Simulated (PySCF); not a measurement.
Computed with ωB97X-D3(BJ)/def2-TZVP // B3LYP-D3(BJ)/def2-TZVP run with PySCF.

```python
import json, numpy as np
from pyscf import gto, dft
from fastk import lowrank_exchange
atoms = """
S      0.673598    -0.000003    -0.000002
H     -0.673598     0.000003     0.000002
"""
def scf(charge, spin, dm0=None):
    mol = gto.M(atom=atoms, basis='def2-tzvp', ecp={}, charge=charge, spin=spin, verbose=4, max_memory=5040)
    mf = dft.KS(mol, xc='wb97x-d3bj').density_fit(auxbasis="def2-universal-jkfit")
    mf.grids.level = 3
    mf.conv_tol = 1e-8
    mf.max_cycle = 60
    mf.kernel(dm0)
    if not mf.converged:
        mf = mf.newton().run(mf.mo_coeff, mf.mo_occ).undo_soscf()
    return mf
mf = scf(0, 1)
lowrank_exchange(mf)  # same exchange matrices as the stock routine, built faster for response steps
mo, _, stable, _ = mf.stability(return_status=True)
if not stable:
    mf.kernel(mf.make_rdm1(mo, mf.mo_occ))
e, occ = np.ravel(mf.mo_energy), np.ravel(mf.mo_occ)
ev = 27.211386245988
occupied, empty = np.sort(e[occ > 0]) * ev, np.sort(e[occ == 0]) * ev
print("highest occupied levels (eV):", np.round(occupied[-6:], 3))
print("lowest empty levels (eV):", np.round(empty[:6], 3))
res = dict(converged=bool(mf.converged), energy=mf.e_tot, dispersion=float(mf.get_dispersion()) if mf.do_disp() else 0.0, nlc=bool(mf.do_nlc()), nao=mf.mol.nao, cycles=mf.cycles,
           occupied=occupied[-8:].tolist(), empty=empty[:8].tolist(), dipole=mf.dip_moment().tolist(), s2=float(mf.spin_square()[0]),
           mulliken=mf.mulliken_pop(verbose=3)[1].tolist(), meta_lowdin=mf.mulliken_meta(verbose=3)[1].tolist())
res["spin_pop"] = mf.mulliken_spin_pop(verbose=3)[1].tolist()
json.dump(res, open("result.json", "w"))
```

Output (fastk is a local helper that only speeds up exchange builds; the second block of atomic charges is the meta-Löwdin one):

```
nuclear repulsion = 6.28478363549083
number of shells = 17
number of NR pGTOs = 71
number of NR cGTOs = 43
basis = def2-tzvp
ecp = {}

******** <class 'pyscf.df.df_jk.DFUKS'> ********
method = DFUKS
initial guess = minao
damping factor = 0
level_shift factor = 0
DIIS = <class 'pyscf.scf.diis.CDIIS'>
diis_start_cycle = 1
diis_space = 8
diis_damp = 0
SCF conv_tol = 1e-08
SCF conv_tol_grad = None
SCF max_cycles = 60
direct_scf = False
number electrons alpha = 9  beta = 8
XC library pyscf.dft.libxc version 7.1.2
    S. Lehtola, C. Steigemann, M. J. T. Oliveira, and M. A. L. Marques,  SoftwareX 7, 1–5 (2018)
XC functionals = wb97x-d3bj
    N. Mardirossian and M. Head-Gordon,  Phys. Chem. Chem. Phys. 16, 9904–9924 (2014)
radial grids:
    Treutler-Ahlrichs [JCP 102, 346 (1995); DOI:10.1063/1.469408] (M4) radial grids

becke partition: Becke, JCP 88, 2547 (1988); DOI:10.1063/1.454033
grids dens level: 3
symmetrized grids: False
small_rho_cutoff = 0
tot grids = 28688
******** <class 'pyscf.df.df.DF'> ********
auxbasis = def2-universal-jkfit
Create RSH-DF object <pyscf.df.df.DF object at 0xdead766e990> for omega=0.3
******** <class 'pyscf.df.df.DF'> ********
auxbasis = auxmol.basis = def2-universal-jkfit
Calc dispersion correction with DFTD3.
Parameters: xc=wb97x, version=d3bj, atm=False
init E= -398.562688379182
  alpha nocc = 9  HOMO = -0.317742418061479  LUMO = 0.0564868631145572

WARN: beta  nocc = 8  HOMO -0.317742418061506 >= LUMO -0.317742418061479

WARN: HOMO -0.317742418061479 >= LUMO -0.317742418061479

cycle= 1 E= -398.753290443177  delta_E= -0.191  |g|= 0.112  |ddm|= 0.697
  alpha nocc = 9  HOMO = -0.378337403508851  LUMO = 0.0922744637380042
  beta  nocc = 8  HOMO = -0.364052804012822  LUMO = -0.0915434958125161
  HOMO = -0.364052804013  LUMO = -0.0915434958125  gap/eV = 7.41536
cycle= 2 E= -398.761644274522  delta_E= -0.00835  |g|= 0.0436  |ddm|= 0.123
  alpha nocc = 9  HOMO = -0.38135773619598  LUMO = 0.102933978406416
  beta  nocc = 8  HOMO = -0.367471471687164  LUMO = -0.0904721391288383
  HOMO = -0.367471471687  LUMO = -0.0904721391288  gap/eV = 7.53754
cycle= 3 E= -398.762733971748  delta_E= -0.00109  |g|= 0.00973  |ddm|= 0.0355
  alpha nocc = 9  HOMO = -0.379298534124391  LUMO = 0.104468770809497
  beta  nocc = 8  HOMO = -0.365561366809004  LUMO = -0.0865931697135345
  HOMO = -0.365561366809  LUMO = -0.0865931697135  gap/eV = 7.59111
cycle= 4 E= -398.762821610339  delta_E= -8.76e-05  |g|= 0.00309  |ddm|= 0.0129
  alpha nocc = 9  HOMO = -0.379633886960676  LUMO = 0.104452805924591
  beta  nocc = 8  HOMO = -0.365865627370667  LUMO = -0.0865314373803159
  HOMO = -0.365865627371  LUMO = -0.0865314373803  gap/eV = 7.60107
cycle= 5 E= -398.762829700967  delta_E= -8.09e-06  |g|= 0.000747  |ddm|= 0.00398
  alpha nocc = 9  HOMO = -0.379495922942471  LUMO = 0.104418704985157
  beta  nocc = 8  HOMO = -0.365677772788018  LUMO = -0.0863701493661466
  HOMO = -0.365677772788  LUMO = -0.0863701493661  gap/eV = 7.60035
cycle= 6 E= -398.76283022821  delta_E= -5.27e-07  |g|= 0.000154  |ddm|= 0.00114
  alpha nocc = 9  HOMO = -0.379545418354304  LUMO = 0.104409785589745
  beta  nocc = 8  HOMO = -0.365693823940155  LUMO = -0.0863997984891647
  HOMO = -0.36569382394  LUMO = -0.0863997984892  gap/eV = 7.59998
cycle= 7 E= -398.762830263726  delta_E= -3.55e-08  |g|= 3.26e-05  |ddm|= 0.000296
  alpha nocc = 9  HOMO = -0.379537256409805  LUMO = 0.104414676963135
  beta  nocc = 8  HOMO = -0.365678761112928  LUMO = -0.0863863472517217
  HOMO = -0.365678761113  LUMO = -0.0863863472517  gap/eV = 7.59993
cycle= 8 E= -398.762830265306  delta_E= -1.58e-09  |g|= 8.87e-06  |ddm|= 5.01e-05
  alpha nocc = 9  HOMO = -0.379541333435611  LUMO = 0.104413445398531
  beta  nocc = 8  HOMO = -0.365681909837662  LUMO = -0.0863898788958828
  HOMO = -0.365681909838  LUMO = -0.0863898788959  gap/eV = 7.59992
Extra cycle  E= -398.762830265412  delta_E= -1.06e-10  |g|= 4.25e-06  |ddm|= 1.13e-05
converged SCF energy = -398.762830265412  <S^2> = 0.75367625  2S+1 = 2.0036729
uhf_internal: lowest eigs of H = [2.38532201e-06 2.82265567e-01 4.07840940e-01]
<class 'pyscf.df.df_jk.DFUKS'> wavefunction is stable in the internal stability analysis
highest occupied levels (eV): [-22.344 -14.112 -13.736 -11.555 -10.328  -9.951]
lowest empty levels (eV): [-2.351  2.638  2.841  6.928  7.139  9.576]
Calc dispersion correction with DFTD3.
Parameters: xc=wb97x, version=d3bj, atm=False
Dipole moment(X, Y, Z, Debye): -0.90797,  0.00000,  0.00000
 ** Mulliken atomic charges   ( Nelec_alpha | Nelec_beta ) **
charge of  0S =     -0.16268  (     8.59035      7.57234 )
charge of  1H =      0.16268  (     0.40965      0.42766 )
 ** Mulliken pop alpha/beta on meta-lowdin orthogonal AOs **
 ** Mulliken atomic charges   ( Nelec_alpha | Nelec_beta ) **
charge of  0S =     -0.10428  (     8.56065      7.54363 )
charge of  1H =      0.10428  (     0.43935      0.45637 )
 ** Mulliken Spin Density (per atom)  **
spin density of  0 S =      1.01801
spin density of  1 H =     -0.01801
```

Cost: around 7 core-seconds (rough).
